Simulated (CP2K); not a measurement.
# PBE0/cc-pVTZ run of SiS (SMILES [Si-]#[S+])

Aim: the vertical ionisation energy of SiS at PBE0/cc-pVTZ, from 2 runs. 

The results are computed with CP2K 2026.2.

6 further runs of the same task are left out: 6 that didn't finish.

**Experimental background.**

From NIST CCCBDB, for the gas: dipole moment 1.73 D.

The runs below are set against these values where they give the same quantity.

### Step 1. The structure to begin with

The species is SiS (2 atoms), meant as a singlet with charge 0. As SMILES, `[Si-]#[S+]`. The bond length is the measured one.

Bond lengths: Si1–S2 1.929 Å.

### Step 2. A single-point energy at PBE0/cc-pVTZ

File job.inp:

```
&GLOBAL
   PROJECT_NAME job
   RUN_TYPE ENERGY
   PRINT_LEVEL MEDIUM
&END GLOBAL

&FORCE_EVAL
   METHOD Quickstep
   &DFT
      BASIS_SET_FILE_NAME ./cc_pvtz.basis
      POTENTIAL_FILE_NAME POTENTIAL
      &QS
         METHOD GAPW
         EPS_DEFAULT 1.0E-10
      &END QS
      # plane-wave cutoff in Ry
      &MGRID
         CUTOFF 280
         REL_CUTOFF 50
         NGRIDS 4
      &END MGRID
      &POISSON
         PERIODIC NONE
         POISSON_SOLVER MULTIPOLE
      &END POISSON
      # SCF settings
      &SCF
         SCF_GUESS ATOMIC
         EPS_SCF 1.0E-07
         MAX_SCF 100
         ADDED_MOS 10
         &DIAGONALIZATION
            ALGORITHM STANDARD
         &END DIAGONALIZATION
         &MIXING
            METHOD DIRECT_P_MIXING
            ALPHA 0.4
         &END MIXING
      &END SCF
      &XC
         &XC_FUNCTIONAL
            &HYB_GGA_XC_PBEH
            &END HYB_GGA_XC_PBEH
         &END XC_FUNCTIONAL
         &HF
            FRACTION 0.25
            &SCREENING
               EPS_SCHWARZ 1.0E-10
            &END SCREENING
            &MEMORY
               MAX_MEMORY 1050
            &END MEMORY
         &END HF
      &END XC
      &PRINT
         &MOMENTS
            PERIODIC F
            REFERENCE COM
            MAX_MOMENT 1
         &END MOMENTS
         &MO ON
            ENERGIES T
            OCCUPATION_NUMBERS T
            NDIGITS 6
            &EACH
               QS_SCF 0
            &END EACH
            ADD_LAST NUMERIC
         &END MO
         &LOWDIN ON
         &END LOWDIN
         &HIRSHFELD OFF
         &END HIRSHFELD
         &MO_MOLDEN ON
            NDIGITS 8
         &END MO_MOLDEN
      &END PRINT
   &END DFT
   &SUBSYS
      &CELL
         ABC 7 7 8.9
         PERIODIC NONE
      &END CELL
      &COORD
         SCALED T
         Si   0.50000000   0.50000000   0.39161118
         S    0.50000000   0.50000000   0.60838882
      &END COORD
      &KIND Si
         BASIS_SET cc-pVTZ
         POTENTIAL ALL
         LEBEDEV_GRID 194
         RADIAL_GRID 100
      &END KIND
      &KIND S
         BASIS_SET cc-pVTZ
         POTENTIAL ALL
         LEBEDEV_GRID 194
         RADIAL_GRID 100
      &END KIND
   &END SUBSYS
&END FORCE_EVAL
```

Launch:

```
$ OMP_NUM_THREADS=1 cp2k.psmp -i job.inp -o job.out
```

What it wrote, shortened:

```text
CP2K| version string:                                       CP2K version 2026.2
[...]
 GLOBAL| Method name                                                        CP2K
[...]
 GLOBAL| Run type                                                         ENERGY
[...]
 DFT| Spin restricted Kohn-Sham (RKS) calculation                            RKS
 DFT| Multiplicity                                                             1
[...]
 DFT| Charge                                                                   0
[...]
 FUNCTIONAL| HYB_GGA_XC_PBEH:
[...]
 QS| Method:                                                                GAPW
[...]
 QS| Density cutoff [a.u.]:                                                140.0
[...]
 QS| Relative density cutoff [a.u.]:                                        25.0
[...]
                             - Atoms:                                          2
[...]
                             - Spherical basis functions:                     68
[...]
 Number of electrons:                                                         30
[...]
     1 P_Mix/Diag. 0.40E+00   18.9     0.89219700      -687.5564941256 -6.88E+02
[...]
    14 DIIS/Diag.  0.30E-07    0.6     0.00000002      -687.4591259236 -2.27E-13
  *** SCF run converged in    14 steps ***
[...]
  Overlap energy of the core charge distribution:               0.00000012594341
  Self energy of the core charge distribution:               -297.60389937356763
  Core Hamiltonian energy:                                   -390.34103809347448
  Hartree energy:                                              45.02352743968415
  Exchange-correlation energy:                                 -5.83720500794924
  Hartree-Fock Exchange energy:                               -11.32709637935893
[...]
                     Mulliken Population Analysis
 #  Atom  Element  Kind  Atomic population                           Net charge
       1     Si       1         13.807651                              0.192349
       2     S        2         16.192349                             -0.192349
 # Total charge                             30.000000                 -0.000000
[...]
  Dipole moment [Debye]
    X=  0.9060075E-10 Y=  0.9062110E-10 Z= -0.1691978E+01  Total=      1.6919779
 ENERGY| Total FORCE_EVAL ( QS ) energy [hartree]           -687.459125923625265
[...]
```

It took 27 s on 1 thread of Arm Neoverse V2, shared host; peak memory 0.36 GiB.

### Step 3. The doublet cation, same level

File job.inp:

```
&GLOBAL
 PROJECT job
 RUN_TYPE ENERGY
 PRINT_LEVEL MEDIUM
&END
&FORCE_EVAL
 METHOD QS
 &DFT
  BASIS_SET_FILE_NAME ./cc_pvtz.basis
  POTENTIAL_FILE_NAME POTENTIAL
  CHARGE 1
  MULTIPLICITY 2
  LSD T
  &QS
   METHOD GAPW
   EPS_DEFAULT 1.0E-10
  &END
  # plane-wave cutoff in Ry
  &MGRID
   CUTOFF 280
   REL_CUTOFF 50
   NGRIDS 4
  &END
  # cluster boundary conditions
  &POISSON
   PERIODIC NONE
   POISSON_SOLVER MULTIPOLE
  &END
  &SCF
   SCF_GUESS ATOMIC
   EPS_SCF 1.0E-06
   MAX_SCF 40
   &OT ON
    MINIMIZER DIIS
    PRECONDITIONER FULL_ALL
   &END
   &OUTER_SCF
    EPS_SCF 1.0E-06
    MAX_SCF 10
   &END
  &END
  # exchange and correlation
  &XC
   &XC_FUNCTIONAL
    &HYB_GGA_XC_PBEH
    &END
   &END
   &HF
    FRACTION 0.25
    &SCREENING
     EPS_SCHWARZ 1.0E-10
     SCREEN_ON_INITIAL_P F
    &END
    &INTERACTION_POTENTIAL
     POTENTIAL_TYPE COULOMB
    &END
    &MEMORY
     MAX_MEMORY 1050
    &END
   &END
  &END
  &PRINT
   &MOMENTS
    PERIODIC F
    REFERENCE COM
    MAX_MOMENT 1
   &END
   &MO_CUBES
    NLUMO 5
    NHOMO -1
    WRITE_CUBE F
   &END
   &LOWDIN ON
   &END
   &HIRSHFELD OFF
   &END
   &MO_MOLDEN ON
    NDIGITS 8
    NLUMO 5
   &END
  &END
 &END
 &SUBSYS
  # box in angstrom
  &CELL
   ABC [angstrom] 7 7 8.9
   PERIODIC NONE
  &END
  &COORD
   UNIT bohr
   Si     0.0000000     0.0000000     0.0000000
   S      0.0000000     0.0000000     3.6458883
  &END
  &TOPOLOGY
   &CENTER_COORDINATES
   &END
  &END
  &KIND Si
   BASIS_SET cc-pVTZ
   POTENTIAL ALL
   LEBEDEV_GRID 194
   RADIAL_GRID 100
  &END
  &KIND S
   BASIS_SET cc-pVTZ
   POTENTIAL ALL
   LEBEDEV_GRID 194
   RADIAL_GRID 100
  &END
 &END
&END
```

Launch:

```
$ OMP_NUM_THREADS=1 cp2k.psmp -i job.inp > job.out 2>&1
```

What it wrote, shortened:

```text
CP2K| version string:                                       CP2K version 2026.2
[...]
 GLOBAL| Method name                                                        CP2K
[...]
 GLOBAL| Run type                                                         ENERGY
[...]
 DFT| Spin unrestricted (spin-polarized) Kohn-Sham calculation               UKS
 DFT| Multiplicity                                                             2
[...]
 DFT| Charge                                                                   1
[...]
 FUNCTIONAL| HYB_GGA_XC_PBEH:
[...]
 QS| Method:                                                                GAPW
[...]
 QS| Density cutoff [a.u.]:                                                140.0
[...]
 QS| Relative density cutoff [a.u.]:                                        25.0
[...]
                             - Atoms:                                          2
[...]
                             - Spherical basis functions:                     68
[...]
 Number of electrons:                                                         15
[...]
     1 OT DIIS     0.15E+00   19.4     0.29575163      -647.8690024773 -6.48E+02
[...]
    33 OT DIIS     0.15E+00    1.0     0.00000093      -687.0797523104 -5.21E-10
  *** SCF run converged in    33 steps ***
[...]
  Overlap energy of the core charge distribution:               0.00000012594342
  Self energy of the core charge distribution:               -297.60389937356763
  Core Hamiltonian energy:                                   -390.60486470381750
  Hartree energy:                                              45.44296937262053
  Exchange-correlation energy:                                 -5.62034333619143
  Hartree-Fock Exchange energy:                               -11.25896214733844
[...]
                     Mulliken Population Analysis
 #  Atom  Element  Kind  Atomic population (alpha,beta) Net charge  Spin moment
       1     Si       1         6.927798     6.311201     0.761000     0.616597
       2     S        2         8.072202     7.688799     0.239000     0.383403
 # Total charge and spin       15.000000    14.000000     1.000000     1.000000
[...]
  Dipole moment [Debye]
    X=  0.1076401E-02 Y= -0.7808519E-03 Z= -0.3615533E+01  Total=      3.6155330
[...]
 HOMO - LUMO gap [eV] :    2.445373
 ENERGY| Total FORCE_EVAL ( QS ) energy [hartree]           -687.079752310386425
[...]
```

Run time: 98 s. Hardware: 1 thread of Arm Neoverse V2, shared host; peak memory 0.42 GiB.

### Step 4. Results

At PBE0/cc-pVTZ:

```
                                          quantity          value
                         singlet SiS: total energy  -687.45913 Eh
                        singlet SiS: dipole moment         1.69 D
                          singlet SiS: HOMO energy       -7.89 eV
                          singlet SiS: LUMO energy       -2.17 eV
                        singlet SiS: HOMO–LUMO gap        5.71 eV
                      doublet cation: total energy  -687.07975 Eh
doublet cation: HOMO energy (highest over α and β)      -15.16 eV
 doublet cation: LUMO energy (lowest over α and β)      -12.72 eV
                              doublet cation: ⟨S²⟩          0.760
vertical ionisation energy (to the doublet cation)      10.323 eV
```

What this shows: The vertical ionisation energy comes to 10.32 eV (238 kcal/mol). −ε(HOMO) before ionisation, 7.89 eV, is 2.44 eV below this ionisation energy. At PBE0/cc-pVTZ: Experiment gives 1.73 D for the dipole moment (NIST CCCBDB), so the computed value is 0.04 D (2.2 %) too low.
